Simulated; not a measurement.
# AlLi (triplet): PBE, BLYP, r2SCAN, B97M-V, PBE0, B3LYP over vertical spin and charge gaps, def2-QZVPP

How well do these functionals follow the top wave-function level for AlLi (triplet) over vertical spin and charge gaps?

Program: an electronic-structure code, Gaussian basis. Level of theory: def2-QZVPP, all electrons in the functionals. These are calculated values, not measurements.

To be run: PBE, BLYP, r2SCAN, B97M-V, PBE0, B3LYP, at charge 0, triplet; charge 0, singlet; charge 0, quintet; charge 1, doublet; charge 1, quartet.

2 further runs of the same task are left out: 2 set aside as unsound or not needed.

### 1 The system

The geometry is a PBE0/def2-TZVP stationary point (not a proven minimum).

2 atoms, charge 0, spin multiplicity 3.

Atoms are counted from 1 here; the program's logs count them from 0.

No contacts short enough for the rule that draws bonds.

No dispersion term is added; B97M-V holds VV10 nonlocal correlation. B3LYP takes the VWN-RPA correlation.

The geometry shown and the zero of energy belong to the point charge 0, triplet. The yardstick, UCCSD(T), and other wave-function levels (R restricted, U unrestricted, valence and pair active spaces) come from earlier runs.

### 2 PBE, charge 0, triplet

Input file in.yaml:

```yaml
crystal:
  periodic: [false, false, false]
  atoms:
    - {symbol: Al, position_ang: [0.000000, 0.000000, 0.000000]}
    - {symbol: Li, position_ang: [0.000000, 0.000000, 2.635300]}
basis:
  gaussian: {orbitals: "def2-QZVPP.json"}
magnetization: {spin_polarized: true, initial_magnetization: 2}
hamiltonian: {xc: {name: PBE}}
output: {orbitals: {seedname: orbitals}}
```

On the command line:

```console
$ dft run in.yaml --threads 1 --pin off --events-out ev --progress --plain --max-ram 2393MiB
```

The program printed, shortened:

```text
Functional definition: PBE
  name "PBE"
  cite "Perdew, Burke & Ernzerhof, Phys. Rev. Lett. 77, 3865 (1996) doi:10.1103/PhysRevLett.77.3865"
  parent pbe
[...]
513 factors; their error is unknown
[...]
mean field -6795.50356093 eV, -249.7301497063 hartree, gradient 2.1e-5 eV, S^2 2.004440; 11 other end points of the search recorded, 0 dependent functions left out
reference -6795.50360830 eV, -249.7301514472 hartree; 9, 7 occupied and 96, 98 virtual orbitals, 513 factors
Total energy: -6795.50360830 eV, -249.7301514472 hartree
```

It took 8 s on 1 thread of Arm Neoverse V2, shared host.

From the report: ⟨S²⟩ of the determinant 2.004 (pure triplet: 2.00).

### 3 PBE, charge 0, singlet

Edit in.yaml of step 2 so:

```diff
@@ -7,3 +7,3 @@
   gaussian: {orbitals: "def2-QZVPP.json"}
-magnetization: {spin_polarized: true, initial_magnetization: 2}
+magnetization: {spin_polarized: true, initial_magnetization: 0}
 hamiltonian: {xc: {name: PBE}}
```

Launched as before.

The program printed, shortened:

```text
Functional definition: PBE
  name "PBE"
  cite "Perdew, Burke & Ernzerhof, Phys. Rev. Lett. 77, 3865 (1996) doi:10.1103/PhysRevLett.77.3865"
  parent pbe
[...]
513 factors; their error is unknown
[...]
mean field -6795.60686352 eV, -249.7339460066 hartree, gradient 1.6e-5 eV, S^2 0.696857; 14 other end points of the search recorded, 0 dependent functions left out
reference -6795.60690403 eV, -249.7339474952 hartree; 8, 8 occupied and 97, 97 virtual orbitals, 513 factors
Total energy: -6795.60690403 eV, -249.7339474952 hartree
```

Run time: 16 s. Hardware: 1 thread of Arm Neoverse V2, shared host.

From the report: ⟨S²⟩ of the determinant 0.697 (pure singlet: 0.00). The determinant is far from a pure spin state, so its energy mixes those of several spin states (harmless only where they are near-degenerate, as at dissociation).

From charge 0, triplet: -10.0 kJ/mol.

### 4 PBE, charge 0, quintet

Edit in.yaml of step 3 so:

```diff
@@ -7,3 +7,3 @@
   gaussian: {orbitals: "def2-QZVPP.json"}
-magnetization: {spin_polarized: true, initial_magnetization: 0}
+magnetization: {spin_polarized: true, initial_magnetization: 4}
 hamiltonian: {xc: {name: PBE}}
```

Same command.

The program printed, shortened:

```text
Functional definition: PBE
  name "PBE"
  cite "Perdew, Burke & Ernzerhof, Phys. Rev. Lett. 77, 3865 (1996) doi:10.1103/PhysRevLett.77.3865"
  parent pbe
[...]
513 factors; their error is unknown
[...]
mean field -6792.30167451 eV, -249.6124825507 hartree, gradient 6.2e-5 eV, S^2 6.000014; 3 other end points of the search recorded, 0 dependent functions left out
reference -6792.30172380 eV, -249.6124843620 hartree; 10, 6 occupied and 95, 99 virtual orbitals, 513 factors
Total energy: -6792.30172380 eV, -249.6124843620 hartree
```

It took 3.7 s on 1 thread of Arm Neoverse V2, shared host.

From the report: ⟨S²⟩ of the determinant 6.000 (pure quintet: 6.00).

From charge 0, triplet: +308.9 kJ/mol.

### 5 PBE, charge 1, doublet

Edit in.yaml of step 4 so:

```diff
@@ -7,3 +7,4 @@
   gaussian: {orbitals: "def2-QZVPP.json"}
-magnetization: {spin_polarized: true, initial_magnetization: 4}
+total_charge: 1
+magnetization: {spin_polarized: true, initial_magnetization: 1}
 hamiltonian: {xc: {name: PBE}}
```

Same command.

The program printed, shortened:

```text
Functional definition: PBE
  name "PBE"
  cite "Perdew, Burke & Ernzerhof, Phys. Rev. Lett. 77, 3865 (1996) doi:10.1103/PhysRevLett.77.3865"
  parent pbe
[...]
513 factors; their error is unknown
[...]
mean field -6790.19435018 eV, -249.5350398100 hartree, gradient 2.7e-5 eV, S^2 0.755607; 5 other end points of the search recorded, 0 dependent functions left out
reference -6790.19440594 eV, -249.5350418592 hartree; 8, 7 occupied and 97, 98 virtual orbitals, 513 factors
Total energy: -6790.19440594 eV, -249.5350418592 hartree
```

Wall time 3.7 s (1 thread of Arm Neoverse V2, shared host).

From the report: ⟨S²⟩ of the determinant 0.756 (pure doublet: 0.75).

From charge 0, triplet: +512.3 kJ/mol.

### 6 PBE, charge 1, quartet

Edit in.yaml of step 5 so:

```diff
@@ -8,3 +8,3 @@
 total_charge: 1
-magnetization: {spin_polarized: true, initial_magnetization: 1}
+magnetization: {spin_polarized: true, initial_magnetization: 3}
 hamiltonian: {xc: {name: PBE}}
```

The command is unchanged.

The program printed, shortened:

```text
Functional definition: PBE
  name "PBE"
  cite "Perdew, Burke & Ernzerhof, Phys. Rev. Lett. 77, 3865 (1996) doi:10.1103/PhysRevLett.77.3865"
  parent pbe
[...]
513 factors; their error is unknown
[...]
mean field -6786.26052080 eV, -249.3904742469 hartree, gradient 4.4e-5 eV, S^2 3.750019; 5 other end points of the search recorded, 0 dependent functions left out
reference -6786.26057584 eV, -249.3904762694 hartree; 9, 6 occupied and 96, 99 virtual orbitals, 513 factors
Total energy: -6786.26057584 eV, -249.3904762694 hartree
```

Run time: 4.5 s. Hardware: 1 thread of Arm Neoverse V2, shared host.

From the report: ⟨S²⟩ of the determinant 3.750 (pure quartet: 3.75).

From charge 0, triplet: +891.8 kJ/mol.

### 7 BLYP, charge 0, triplet

Input file in.yaml:

```yaml
crystal:
  periodic: [false, false, false]
  atoms:
    - {symbol: Al, position_ang: [0.000000, 0.000000, 0.000000]}
    - {symbol: Li, position_ang: [0.000000, 0.000000, 2.635300]}
basis:
  gaussian: {orbitals: "def2-QZVPP.json"}
magnetization: {spin_polarized: true, initial_magnetization: 2}
hamiltonian: {xc: {name: BLYP}}
```

Launched as before.

The program printed, shortened:

```text
Functional definition: BLYP
  name "BLYP"
  cite "Becke, Phys. Rev. A 38, 3098 (1988) doi:10.1103/PhysRevA.38.3098"
  cite "Lee, Yang & Parr, Phys. Rev. B 37, 785 (1988) doi:10.1103/PhysRevB.37.785"
[...]
513 factors; their error is unknown
[...]
mean field -6799.88171764 eV, -249.8910439979 hartree, gradient 1.0e-5 eV, S^2 2.003031; 9 other end points of the search recorded, 0 dependent functions left out
reference -6799.88196489 eV, -249.8910530842 hartree; 9, 7 occupied and 96, 98 virtual orbitals, 513 factors
Total energy: -6799.88196489 eV, -249.8910530842 hartree
```

Wall time 11 s (1 thread of Arm Neoverse V2, shared host).

From the report: ⟨S²⟩ of the determinant 2.003 (pure triplet: 2.00).

### 8 BLYP, charge 0, singlet

Edit in.yaml of step 7 so:

```diff
@@ -7,3 +7,3 @@
   gaussian: {orbitals: "def2-QZVPP.json"}
-magnetization: {spin_polarized: true, initial_magnetization: 2}
+magnetization: {spin_polarized: true, initial_magnetization: 0}
 hamiltonian: {xc: {name: BLYP}}
```

The command is unchanged.

The program printed, shortened:

```text
Functional definition: BLYP
  name "BLYP"
  cite "Becke, Phys. Rev. A 38, 3098 (1988) doi:10.1103/PhysRevA.38.3098"
  cite "Lee, Yang & Parr, Phys. Rev. B 37, 785 (1988) doi:10.1103/PhysRevB.37.785"
[...]
513 factors; their error is unknown
[...]
mean field -6800.08801689 eV, -249.8986253554 hartree, gradient 2.6e-5 eV, S^2 0.544599; 19 other end points of the search recorded, 0 dependent functions left out
reference -6800.08826178 eV, -249.8986343550 hartree; 8, 8 occupied and 97, 97 virtual orbitals, 513 factors
Total energy: -6800.08826178 eV, -249.8986343550 hartree
```

It took 22 s on 1 thread of Arm Neoverse V2, shared host.

From the report: ⟨S²⟩ of the determinant 0.545 (pure singlet: 0.00). The determinant is far from a pure spin state, so its energy mixes those of several spin states (harmless only where they are near-degenerate, as at dissociation).

From charge 0, triplet: -19.9 kJ/mol.

### 9 BLYP, charge 0, quintet

Edit in.yaml of step 8 so:

```diff
@@ -7,3 +7,3 @@
   gaussian: {orbitals: "def2-QZVPP.json"}
-magnetization: {spin_polarized: true, initial_magnetization: 0}
+magnetization: {spin_polarized: true, initial_magnetization: 4}
 hamiltonian: {xc: {name: BLYP}}
```

Launched as before.

The program printed, shortened:

```text
Functional definition: BLYP
  name "BLYP"
  cite "Becke, Phys. Rev. A 38, 3098 (1988) doi:10.1103/PhysRevA.38.3098"
  cite "Lee, Yang & Parr, Phys. Rev. B 37, 785 (1988) doi:10.1103/PhysRevB.37.785"
[...]
513 factors; their error is unknown
[...]
mean field -6796.28986603 eV, -249.7590458859 hartree, gradient 2.6e-5 eV, S^2 6.000015; 5 other end points of the search recorded, 0 dependent functions left out
reference -6796.29019057 eV, -249.7590578125 hartree; 10, 6 occupied and 95, 99 virtual orbitals, 513 factors
Total energy: -6796.29019057 eV, -249.7590578125 hartree
```

Wall time 4.5 s (1 thread of Arm Neoverse V2, shared host).

From the report: ⟨S²⟩ of the determinant 6.000 (pure quintet: 6.00).

From charge 0, triplet: +346.6 kJ/mol.

### 10 BLYP, charge 1, doublet

Edit in.yaml of step 9 so:

```diff
@@ -7,3 +7,4 @@
   gaussian: {orbitals: "def2-QZVPP.json"}
-magnetization: {spin_polarized: true, initial_magnetization: 4}
+total_charge: 1
+magnetization: {spin_polarized: true, initial_magnetization: 1}
 hamiltonian: {xc: {name: BLYP}}
```

Launched as before.

The program printed, shortened:

```text
Functional definition: BLYP
  name "BLYP"
  cite "Becke, Phys. Rev. A 38, 3098 (1988) doi:10.1103/PhysRevA.38.3098"
  cite "Lee, Yang & Parr, Phys. Rev. B 37, 785 (1988) doi:10.1103/PhysRevB.37.785"
[...]
513 factors; their error is unknown
[...]
mean field -6794.81502524 eV, -249.7048464866 hartree, gradient 3.1e-5 eV, S^2 0.754167; 3 other end points of the search recorded, 0 dependent functions left out
reference -6794.81531835 eV, -249.7048572581 hartree; 8, 7 occupied and 97, 98 virtual orbitals, 513 factors
Total energy: -6794.81531835 eV, -249.7048572581 hartree
```

Run time: 4.2 s. Hardware: 1 thread of Arm Neoverse V2, shared host.

From the report: ⟨S²⟩ of the determinant 0.754 (pure doublet: 0.75).

From charge 0, triplet: +488.9 kJ/mol.

### 11 BLYP, charge 1, quartet

Edit in.yaml of step 10 so:

```diff
@@ -8,3 +8,3 @@
 total_charge: 1
-magnetization: {spin_polarized: true, initial_magnetization: 1}
+magnetization: {spin_polarized: true, initial_magnetization: 3}
 hamiltonian: {xc: {name: BLYP}}
```

The command is unchanged.

The program printed, shortened:

```text
Functional definition: BLYP
  name "BLYP"
  cite "Becke, Phys. Rev. A 38, 3098 (1988) doi:10.1103/PhysRevA.38.3098"
  cite "Lee, Yang & Parr, Phys. Rev. B 37, 785 (1988) doi:10.1103/PhysRevB.37.785"
[...]
513 factors; their error is unknown
[...]
mean field -6790.55679963 eV, -249.5483595816 hartree, gradient 9.3e-6 eV, S^2 3.750016; 5 other end points of the search recorded, 0 dependent functions left out
reference -6790.55713895 eV, -249.5483720516 hartree; 9, 6 occupied and 96, 99 virtual orbitals, 513 factors
Total energy: -6790.55713895 eV, -249.5483720516 hartree
```

It took 5 s on 1 thread of Arm Neoverse V2, shared host.

From the report: ⟨S²⟩ of the determinant 3.750 (pure quartet: 3.75).

From charge 0, triplet: +899.7 kJ/mol.

### 12 r2SCAN, charge 0, triplet

Input file in.yaml:

```yaml
crystal:
  periodic: [false, false, false]
  atoms:
    - {symbol: Al, position_ang: [0.000000, 0.000000, 0.000000]}
    - {symbol: Li, position_ang: [0.000000, 0.000000, 2.635300]}
basis:
  gaussian: {orbitals: "def2-QZVPP.json"}
magnetization: {spin_polarized: true, initial_magnetization: 2}
hamiltonian: {xc: {name: r2SCAN}}
```

Same command.

The program printed, shortened:

```text
Functional definition: r2SCAN
  name "r2SCAN"
  cite "Furness, Kaplan, Ning, Perdew & Sun, J. Phys. Chem. Lett. 11, 8208 (2020) doi:10.1021/acs.jpclett.0c02405"
  cite "Furness, Kaplan, Ning, Perdew & Sun, J. Phys. Chem. Lett. 11, 9248 (2020) doi:10.1021/acs.jpclett.0c03077"
  parent r2scan
[...]
513 factors; their error is unknown
[...]
mean field -6798.86437061 eV, -249.8536571841 hartree, gradient 3.3e-5 eV, S^2 2.012623; 10 other end points of the search recorded, 0 dependent functions left out
reference -6798.86440122 eV, -249.8536583092 hartree; 9, 7 occupied and 96, 98 virtual orbitals, 513 factors
Total energy: -6798.86440122 eV, -249.8536583092 hartree
```

Run time: 17 s. Hardware: 1 thread of Arm Neoverse V2, shared host.

From the report: ⟨S²⟩ of the determinant 2.013 (pure triplet: 2.00).

### 13 r2SCAN, charge 0, singlet

Edit in.yaml of step 12 so:

```diff
@@ -7,3 +7,3 @@
   gaussian: {orbitals: "def2-QZVPP.json"}
-magnetization: {spin_polarized: true, initial_magnetization: 2}
+magnetization: {spin_polarized: true, initial_magnetization: 0}
 hamiltonian: {xc: {name: r2SCAN}}
```

Same command.

The program printed, shortened:

```text
Functional definition: r2SCAN
  name "r2SCAN"
  cite "Furness, Kaplan, Ning, Perdew & Sun, J. Phys. Chem. Lett. 11, 8208 (2020) doi:10.1021/acs.jpclett.0c02405"
  cite "Furness, Kaplan, Ning, Perdew & Sun, J. Phys. Chem. Lett. 11, 9248 (2020) doi:10.1021/acs.jpclett.0c03077"
  parent r2scan
[...]
513 factors; their error is unknown
[...]
mean field -6798.90877015 eV, -249.8552888370 hartree, gradient 1.6e-5 eV, S^2 0.862196; 19 other end points of the search recorded, 0 dependent functions left out
reference -6798.90880430 eV, -249.8552900922 hartree; 8, 8 occupied and 97, 97 virtual orbitals, 513 factors
Total energy: -6798.90880430 eV, -249.8552900922 hartree
```

Wall time 47 s (1 thread of Arm Neoverse V2, shared host).

From the report: ⟨S²⟩ of the determinant 0.862 (pure singlet: 0.00). The determinant is far from a pure spin state, so its energy mixes those of several spin states (harmless only where they are near-degenerate, as at dissociation).

From charge 0, triplet: -4.3 kJ/mol.

### 14 r2SCAN, charge 0, quintet

Edit in.yaml of step 13 so:

```diff
@@ -7,3 +7,3 @@
   gaussian: {orbitals: "def2-QZVPP.json"}
-magnetization: {spin_polarized: true, initial_magnetization: 0}
+magnetization: {spin_polarized: true, initial_magnetization: 4}
 hamiltonian: {xc: {name: r2SCAN}}
```

Launched as before.

The program printed, shortened:

```text
Functional definition: r2SCAN
  name "r2SCAN"
  cite "Furness, Kaplan, Ning, Perdew & Sun, J. Phys. Chem. Lett. 11, 8208 (2020) doi:10.1021/acs.jpclett.0c02405"
  cite "Furness, Kaplan, Ning, Perdew & Sun, J. Phys. Chem. Lett. 11, 9248 (2020) doi:10.1021/acs.jpclett.0c03077"
  parent r2scan
[...]
513 factors; their error is unknown
[...]
mean field -6796.13153365 eV, -249.7532272784 hartree, gradient 2.3e-5 eV, S^2 6.000088; 0 other end points of the search recorded, 0 dependent functions left out
reference -6796.13155974 eV, -249.7532282370 hartree; 10, 6 occupied and 95, 99 virtual orbitals, 513 factors
Total energy: -6796.13155974 eV, -249.7532282370 hartree
```

Wall time 4.1 s (1 thread of Arm Neoverse V2, shared host).

From the report: ⟨S²⟩ of the determinant 6.000 (pure quintet: 6.00).

From charge 0, triplet: +263.7 kJ/mol.

### 15 r2SCAN, charge 1, doublet

Edit in.yaml of step 14 so:

```diff
@@ -7,3 +7,4 @@
   gaussian: {orbitals: "def2-QZVPP.json"}
-magnetization: {spin_polarized: true, initial_magnetization: 4}
+total_charge: 1
+magnetization: {spin_polarized: true, initial_magnetization: 1}
 hamiltonian: {xc: {name: r2SCAN}}
```

The command is unchanged.

The program printed, shortened:

```text
Functional definition: r2SCAN
  name "r2SCAN"
  cite "Furness, Kaplan, Ning, Perdew & Sun, J. Phys. Chem. Lett. 11, 8208 (2020) doi:10.1021/acs.jpclett.0c02405"
  cite "Furness, Kaplan, Ning, Perdew & Sun, J. Phys. Chem. Lett. 11, 9248 (2020) doi:10.1021/acs.jpclett.0c03077"
  parent r2scan
[...]
513 factors; their error is unknown
[...]
mean field -6793.55293233 eV, -249.6584654276 hartree, gradient 3.7e-5 eV, S^2 0.765172; 5 other end points of the search recorded, 0 dependent functions left out
reference -6793.55295515 eV, -249.6584662660 hartree; 8, 7 occupied and 97, 98 virtual orbitals, 513 factors
Total energy: -6793.55295515 eV, -249.6584662660 hartree
```

Wall time 14 s (1 thread of Arm Neoverse V2, shared host).

From the report: ⟨S²⟩ of the determinant 0.765 (pure doublet: 0.75).

From charge 0, triplet: +512.5 kJ/mol.

### 16 r2SCAN, charge 1, quartet

Edit in.yaml of step 15 so:

```diff
@@ -8,3 +8,3 @@
 total_charge: 1
-magnetization: {spin_polarized: true, initial_magnetization: 1}
+magnetization: {spin_polarized: true, initial_magnetization: 3}
 hamiltonian: {xc: {name: r2SCAN}}
```

Same command.

The program printed, shortened:

```text
Functional definition: r2SCAN
  name "r2SCAN"
  cite "Furness, Kaplan, Ning, Perdew & Sun, J. Phys. Chem. Lett. 11, 8208 (2020) doi:10.1021/acs.jpclett.0c02405"
  cite "Furness, Kaplan, Ning, Perdew & Sun, J. Phys. Chem. Lett. 11, 9248 (2020) doi:10.1021/acs.jpclett.0c03077"
  parent r2scan
[...]
513 factors; their error is unknown
[...]
mean field -6790.05967696 eV, -249.5300906606 hartree, gradient 1.0e-5 eV, S^2 3.750090; 6 other end points of the search recorded, 0 dependent functions left out
reference -6790.05969838 eV, -249.5300914476 hartree; 9, 6 occupied and 96, 99 virtual orbitals, 513 factors
Total energy: -6790.05969838 eV, -249.5300914476 hartree
```

It took 9.5 s on 1 thread of Arm Neoverse V2, shared host.

From the report: ⟨S²⟩ of the determinant 3.750 (pure quartet: 3.75).

From charge 0, triplet: +849.5 kJ/mol.

### 17 B97M-V, charge 0, triplet

Input file in.yaml:

```yaml
crystal:
  periodic: [false, false, false]
  atoms:
    - {symbol: Al, position_ang: [0.000000, 0.000000, 0.000000]}
    - {symbol: Li, position_ang: [0.000000, 0.000000, 2.635300]}
basis:
  gaussian: {orbitals: "def2-QZVPP.json"}
magnetization: {spin_polarized: true, initial_magnetization: 2}
hamiltonian: {xc: {name: B97M-V}}
```

The command is unchanged.

The program printed, shortened:

```text
Functional definition: B97M-V
  name "B97M-V"
  cite "Mardirossian & Head-Gordon, J. Chem. Phys. 142, 074111 (2015) doi:10.1063/1.4907719"
  cite "Becke, J. Chem. Phys. 107, 8554 (1997) doi:10.1063/1.475007"
  cite "Vydrov & Van Voorhis, J. Chem. Phys. 133, 244103 (2010) doi:10.1063/1.3521275"
  # Of w^i u^j: cxij and so on, Table III.
[...]
  gx(w, u) = cx00 + cx01*u + cx02*u^2 + (cx10 + cx11*u)*w
[...]
  gos(w, u) = cos00 + cos01*u + cos03*u^3 + cos10*w + cos32*w^3*u^2
[...]
      + integral(e_c_pw_mod_opposite_spin*gos(b97_w_opposite, b97_u_opposite)) + vv10(b, c)
513 factors; their error is unknown
[...]
mean field -6798.71812490 eV, -249.8482827535 hartree, gradient 5.2e-6 eV, S^2 2.004099; 11 other end points of the search recorded, 0 dependent functions left out
reference -6798.71819144 eV, -249.8482851986 hartree; 9, 7 occupied and 96, 98 virtual orbitals, 513 factors
Total energy: -6798.71819144 eV, -249.8482851986 hartree
```

Run time: 34 s. Hardware: 1 thread of Arm Neoverse V2, shared host; peak memory 0.28 GiB.

From the report: ⟨S²⟩ of the determinant 2.004 (pure triplet: 2.00).

### 18 B97M-V, charge 0, singlet

Edit in.yaml of step 17 so:

```diff
@@ -7,3 +7,3 @@
   gaussian: {orbitals: "def2-QZVPP.json"}
-magnetization: {spin_polarized: true, initial_magnetization: 2}
+magnetization: {spin_polarized: true, initial_magnetization: 0}
 hamiltonian: {xc: {name: B97M-V}}
```

Launched as before.

The program printed, shortened:

```text
Functional definition: B97M-V
  name "B97M-V"
  cite "Mardirossian & Head-Gordon, J. Chem. Phys. 142, 074111 (2015) doi:10.1063/1.4907719"
  cite "Becke, J. Chem. Phys. 107, 8554 (1997) doi:10.1063/1.475007"
  cite "Vydrov & Van Voorhis, J. Chem. Phys. 133, 244103 (2010) doi:10.1063/1.3521275"
  # Of w^i u^j: cxij and so on, Table III.
[...]
  gx(w, u) = cx00 + cx01*u + cx02*u^2 + (cx10 + cx11*u)*w
[...]
  gos(w, u) = cos00 + cos01*u + cos03*u^3 + cos10*w + cos32*w^3*u^2
[...]
      + integral(e_c_pw_mod_opposite_spin*gos(b97_w_opposite, b97_u_opposite)) + vv10(b, c)
513 factors; their error is unknown
[...]
mean field -6798.78440102 eV, -249.8507183559 hartree, gradient 2.0e-5 eV, S^2 0.406185; 15 other end points of the search recorded, 0 dependent functions left out
reference -6798.78446002 eV, -249.8507205240 hartree; 8, 8 occupied and 97, 97 virtual orbitals, 513 factors
Total energy: -6798.78446002 eV, -249.8507205240 hartree
```

It took 71 s on 1 thread of Arm Neoverse V2, shared host; peak memory 0.29 GiB.

From the report: ⟨S²⟩ of the determinant 0.406 (pure singlet: 0.00).

From charge 0, triplet: -6.4 kJ/mol.

[end of part 1 of 2]
